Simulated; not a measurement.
With the unnamed program at the r²SCAN level (PAW), W in the bcc (W type) structure (Im-3m) relaxes to a = 3.169 Å.

Electronic character: metallic (no gap). Gap from r²SCAN with spin–orbit coupling: none (metallic).

The bulk modulus is 319 GPa. The relaxed-ion elastic constants in GPa are C11 = 556, C12 = 203, C44 = 151. The elastic constants imply a Debye temperature near 382 K.

Measured, for comparison: a (Å) 3.160 [static lattice; 0 K; as given in Daniel Mejia-Rodriguez, S. B. Trickey, Physical review. B. (2018), arXiv:1807.09216] against 3.169; B₀ (GPa) 312 [static lattice; 0 K; as given in Vázquez-Parga, Fernández-Martínez, Viñes, J. Chem. Theory Comput. (2023), doi:10.1021/acs.jctc.3c00612] against 319; C11 (GPa) 533 [0 K or low temperature; 0 K; as given in Rui Wang, Xiaoxiao Ma, Linfeng Zhang et al., Physical Review Materials (2022), arXiv:2209.12322] against 556. The calculation is for a static lattice.

The r²SCAN relaxation kept the symmetry of its start. The run is not spin-polarised. As this level gives no gap, shear constants depend on the k-mesh and smearing (Fermi–Dirac, 0.1 eV here). Spin–orbit coupling is left out wherever it is not named.

Potentials: the earlier of the program's two PAW sets. The files were generated under PBE; for other functionals the program regenerates the frozen cores, and for LDA and PBEsol the local potential too.
